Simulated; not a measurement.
# AlPNH (singlet): one geometry, many settings, part 2 of 2

Gaussian basis; the settings change from run to run. The steps go on from the part before.

## 9. BCCD/def2-SVP

Input file in.yaml:

```yaml
crystal:
  periodic: [false, false, false]
  atoms:
    - {symbol: Al, position_ang: [0.000000, 0.178691, 1.200401]}
    - {symbol: P, position_ang: [0.000000, 0.289240, -1.098974]}
    - {symbol: N, position_ang: [0.000000, -1.021284, -0.078453]}
    - {symbol: H, position_ang: [0.000000, 0.520480, 2.727908]}
basis:
  gaussian: {orbitals: def2-SVP, point_charges: [{charge: -1.00, position_ang: [4.065, -0.417, 0.025]}]}
magnetization: {spin_polarized: false}
hamiltonian: {xc: {name: B3LYP}, pseudopotentials: {relativity: none}}
correlation: {method: bccd, electrons: valence}
scf: {omitted_lower_state_checks: [cluster_reference]}
```

Started as:

```console
$ dft run in.yaml --threads 1 --pin off --events-out ev --progress --plain --max-ram 2393MiB
```

The program printed:

```text
Functional definition: B3LYP
  name "B3LYP"
  cite "Stephens, Devlin, Chabalowski & Frisch, J. Phys. Chem. 98, 11623 (1994) doi:10.1021/j100096a001"
  cite "Becke, Phys. Rev. A 38, 3098 (1988) doi:10.1103/PhysRevA.38.3098"
  cite "Lee, Yang & Parr, Phys. Rev. B 37, 785 (1988) doi:10.1103/PhysRevB.37.785"
  cite "Vosko, Wilk & Nusair, Can. J. Phys. 58, 1200 (1980) doi:10.1139/p80-159"
  parameter a0 = 0.2
  parameter ax = 0.72
  parameter ac = 0.81
  exchange = (1 - a0 - ax)*slater_x + ax*b88_x + a0*exact_x
  correlation = (1 - ac)*vwn_rpa_c + ac*lyp_c
these checks for a lower state are left out or cut short: cluster_reference
507 factors; integrals over basis functions are off by at most 1.1e-3 eV
mean field evaluation 1: about -17374.1245 eV, gradient 6.9e1 eV
mean field evaluation 2: about -17374.1734 eV, gradient 6.9e1 eV
mean field evaluation 4: about -17382.5497 eV, gradient 2.8e1 eV
mean field evaluation 8: about -17384.9779 eV, gradient 2.8e-1 eV
mean field evaluation 16: about -17384.9851 eV, gradient 5.6e-4 eV
mean field evaluation 32: about -17370.9093 eV, gradient 3.2e1 eV
mean field -17384.98505908 eV, -638.8864169550 hartree, gradient 6.9e-6 eV, S^2 0.000000; 0 other end points of the search recorded, 0 dependent functions left out
11 core orbitals not correlated: weight in the atoms' cores, before any rotation towards them, 1.000 or more for the frozen orbitals, at most 0.000 for the correlated occupied ones
reference -17343.80046560 eV, -637.3729110605 hartree; 7, 7 occupied and 37, 37 virtual orbitals, 507 factors
second order -9.68229620 eV of doubles, -0.33053770 eV of singles
cycle   1  -9.47196018 eV  change    5.3e-1 eV  update   1.2e-1
cycle   2  -9.87048267 eV  change   -4.0e-1 eV  update   4.4e-2
cycle   3  -9.97792581 eV  change   -1.1e-1 eV  update   1.7e-2
cycle   4  -9.99364891 eV  change   -1.6e-2 eV  update   8.2e-3
cycle   5  -9.99549603 eV  change   -1.8e-3 eV  update   2.8e-3
cycle   6  -9.99592357 eV  change   -4.3e-4 eV  update   1.3e-3
cycle   7  -9.99538859 eV  change    5.3e-4 eV  update   6.2e-4
cycle   8  -9.99528601 eV  change    1.0e-4 eV  update   3.4e-4
cycle   9  -9.99533742 eV  change   -5.1e-5 eV  update   1.7e-4
cycle  10  -9.99529111 eV  change    4.6e-5 eV  update   8.7e-5
cycle  11  -9.99529050 eV  change    6.1e-7 eV  update   4.2e-5
cycle  12  -9.99530417 eV  change   -1.4e-5 eV  update   2.2e-5
cycle  13  -9.99530449 eV  change   -3.2e-7 eV  update   1.5e-5
Total energy: -17353.79577008 eV, -637.7402317254 hartree
Checks for a lower state left out: cluster_reference
```

Run time: 2.4 s. Hardware: 1 thread of Arm Neoverse V1, shared host.

From the report: correlation -9.9953 eV; largest double amplitude 0.07.

## 10. CCSDT on UHF/STO-3G

Input file in.yaml:

```yaml
crystal:
  periodic: [false, false, false]
  atoms:
    - {symbol: Al, position_ang: [0.000000, 0.178691, 1.200401]}
    - {symbol: P, position_ang: [0.000000, 0.289240, -1.098974]}
    - {symbol: N, position_ang: [0.000000, -1.021284, -0.078453]}
    - {symbol: H, position_ang: [0.000000, 0.520480, 2.727908]}
basis:
  gaussian: {orbitals: STO-3G}
magnetization: {spin_polarized: true, initial_magnetization: 0}
correlation: {method: ccsdt, electrons: valence}
```

Launched as before.

The program printed:

```text
Functional definition: HF
  name "HF"
  cite "Fock, Z. Phys. 61, 126 (1930) doi:10.1007/BF01340294"
  parent pbe
  exchange = exact_x
  correlation = 0
434 factors; integrals over basis functions are off by at most 2.9e-8 eV
mean field evaluation 1: about -17142.6293 eV, gradient 2.1e1 eV
mean field evaluation 2: about -17142.6563 eV, gradient 2.1e1 eV
mean field evaluation 4: about -17146.1972 eV, gradient 2.0e0 eV
mean field evaluation 8: about -17146.2853 eV, gradient 2.9e-3 eV
mean field evaluation 16: about -17146.3608 eV, gradient 6.0e-1 eV
mean field evaluation 32: about -17146.8931 eV, gradient 2.7e-6 eV
mean field evaluation 64: about -17146.8930 eV, gradient 6.4e-2 eV
mean field evaluation 96: about -17145.0302 eV, gradient 1.1e1 eV
mean field evaluation 128: about -17146.5803 eV, gradient 9.6e-1 eV
mean field evaluation 160: about -17146.3764 eV, gradient 1.3e-4 eV
mean field evaluation 192: about -17146.3764 eV, gradient 8.4e-4 eV
mean field evaluation 224: about -17143.4090 eV, gradient 5.8e-4 eV
mean field evaluation 256: about -17146.3764 eV, gradient 2.0e-2 eV
mean field evaluation 288: about -17146.8926 eV, gradient 8.1e-2 eV
mean field evaluation 320: about -17146.3764 eV, gradient 3.5e-1 eV
mean field evaluation 352: about -17146.7245 eV, gradient 1.8e0 eV
mean field evaluation 384: about -17141.7329 eV, gradient 8.7e0 eV
mean field evaluation 416: about -17142.3506 eV, gradient 1.3e1 eV
mean field evaluation 448: about -17144.2261 eV, gradient 4.0e-1 eV
mean field evaluation 480: about -17144.2239 eV, gradient 3.8e-1 eV
mean field evaluation 512: about -17142.1092 eV, gradient 3.2e0 eV
mean field evaluation 544: about -17143.5751 eV, gradient 8.8e-1 eV
mean field evaluation 576: about -17143.4098 eV, gradient 8.7e-2 eV
mean field evaluation 608: about -17143.2639 eV, gradient 3.8e-4 eV
mean field evaluation 640: about -17142.1665 eV, gradient 6.7e-3 eV
mean field evaluation 672: about -17145.7431 eV, gradient 3.2e0 eV
mean field evaluation 704: about -17144.1391 eV, gradient 4.1e0 eV
mean field evaluation 736: about -17143.6701 eV, gradient 3.5e0 eV
mean field evaluation 768: about -17146.2833 eV, gradient 1.7e-3 eV
mean field evaluation 800: about -17146.3869 eV, gradient 1.5e0 eV
mean field evaluation 832: about -17143.4090 eV, gradient 9.0e-4 eV
mean field evaluation 864: about -17146.3764 eV, gradient 5.9e-4 eV
mean field evaluation 896: about -17142.3749 eV, gradient 1.6e-3 eV
mean field evaluation 928: about -17141.2330 eV, gradient 2.1e-2 eV
mean field -17146.89307854 eV, -630.1366980547 hartree, gradient 2.6e-6 eV, S^2 0.944319; 17 other end points of the search recorded, 0 dependent functions left out
determinant -17146.89307854 eV, -630.1366980547 hartree, with singles and doubles -17151.30770525 eV, -630.2989325940 hartree
determinant -17146.37642042 eV, -630.1177112193 hartree, with singles and doubles -17150.33221144 eV, -630.2630838576 hartree
determinant -17143.48973535 eV, -630.0116274993 hartree, with singles and doubles -17148.24083161 eV, -630.1862270667 hartree
determinant -17143.40903637 eV, -630.0086618665 hartree, with singles and doubles -17147.58053329 eV, -630.1619615509 hartree
determinant -17143.40730228 eV, -630.0085981399 hartree, with singles and doubles -17147.67124132 eV, -630.1652950094 hartree
determinant -17146.28328476 eV, -630.1142885466 hartree, with singles and doubles -17151.37105507 eV, -630.3012606569 hartree
11 core orbitals not correlated: weight in the atoms' cores, before any rotation towards them, 0.999 or more for the frozen orbitals, at most 0.000 for the correlated occupied ones
reference -17146.89307854 eV, -630.1366980547 hartree; 7, 7 occupied and 6, 6 virtual orbitals, 434 factors
second order -2.62490418 eV of doubles, -0.00000000 eV of singles
cycle   1  -3.06971813 eV  change   -4.4e-1 eV  update   1.3e-1
cycle   2  -3.61618144 eV  change   -5.5e-1 eV  update   8.5e-2
cycle   3  -4.17034701 eV  change   -5.5e-1 eV  update   6.8e-2
cycle   4  -4.43297698 eV  change   -2.6e-1 eV  update   4.5e-2
cycle   5  -4.57096540 eV  change   -1.4e-1 eV  update   2.5e-2
cycle   6  -4.63078574 eV  change   -6.0e-2 eV  update   1.5e-2
cycle   7  -4.66476201 eV  change   -3.4e-2 eV  update   8.3e-3
cycle   8  -4.67050834 eV  change   -5.7e-3 eV  update   4.6e-3
cycle   9  -4.67496931 eV  change   -4.5e-3 eV  update   2.6e-3
cycle  10  -4.67763303 eV  change   -2.7e-3 eV  update   1.6e-3
cycle  11  -4.67651036 eV  change    1.1e-3 eV  update   1.0e-3
cycle  12  -4.67703798 eV  change   -5.3e-4 eV  update   5.5e-4
cycle  13  -4.67704291 eV  change   -4.9e-6 eV  update   2.9e-4
cycle  14  -4.67722934 eV  change   -1.9e-4 eV  update   1.4e-4
cycle  15  -4.67735895 eV  change   -1.3e-4 eV  update   7.8e-5
cycle  16  -4.67728028 eV  change    7.9e-5 eV  update   4.3e-5
cycle  17  -4.67719067 eV  change    9.0e-5 eV  update   2.8e-5
cycle  18  -4.67711380 eV  change    7.7e-5 eV  update   1.6e-5
cycle  19  -4.67708085 eV  change    3.3e-5 eV  update   9.3e-6
cycle  20  -4.67707370 eV  change    7.1e-6 eV  update   5.2e-6
cycle  21  -4.67707645 eV  change   -2.7e-6 eV  update   3.0e-6
cycle  22  -4.67708088 eV  change   -4.4e-6 eV  update   1.8e-6
cycle  23  -4.67708438 eV  change   -3.5e-6 eV  update   1.2e-6
cycle  24  -4.67708587 eV  change   -1.5e-6 eV  update   7.3e-7
cycle  25  -4.67708683 eV  change   -9.6e-7 eV  update   4.0e-7
cycle  26  -4.67708739 eV  change   -5.6e-7 eV  update   2.2e-7
Total energy: -17151.57016593 eV, -630.3085778461 hartree
```

It took 4.2 s on 1 thread of Arm Neoverse V1, shared host.

From the report: ⟨S²⟩ of the determinant 0.944 (pure singlet: 0.00); correlation -4.6771 eV; T1 0.109; largest double amplitude 0.20. The determinant of CCSDT (⟨S²⟩ 0.94) is far from a pure spin state, so its energy mixes those of several spin states; high orders of coupled cluster remove much of that, low ones don't.

## 11. All runs side by side

 † marks a result that the program doubts.

| level | correlated | functions | energy (eV) | time |
| --- | --- | --- | --- | --- |
| CCSD/6-31++G** (on B3LYP orbitals) | outside noble gas | 71 | -17359.0773 | 4.8 s |
| BCCD(T)/cc-pVDZ (on PBE orbitals) | outside noble gas | 55 | -17360.3667 | 3.8 s |
| MP2 on UHF/def2-SVP † | outside noble gas | 55 | -17352.7866 | 7 s |
| MRCISD+Q(relaxed)(8,4)/6-31G † | valence | 37 | -17352.8122 | 1.8 s |
| HF/6-31G* |  | 55 | -17349.5588 | 3.6 s |
| CCSD(T) on RHF/cc-pVDZ | all | 55 | -17360.9161 | 3.5 s |
| CISDT/STO-3G | outside noble gas | 24 | -17151.0711 | 0.51 s |
| BCCD/def2-SVP (beside a point charge, on B3LYP orbitals) | valence | 55 | -17353.7958 | 2.4 s |
| CCSDT on UHF/STO-3G | valence | 24 | -17151.5702 | 4.2 s |

## 12. Results

What follows sums up all 2 parts.

```
quantity                       value
    runs                           9
quickest        CISDT/STO-3G, 0.51 s
 slowest  MP2 on UHF/def2-SVP †, 7 s
```

In words: Total energies in different bases, with other cores or another treatment of relativity can't be set against each other. MP2 on UHF/def2-SVP † took 14 times as long as CISDT/STO-3G; the jobs differ in more than the method.
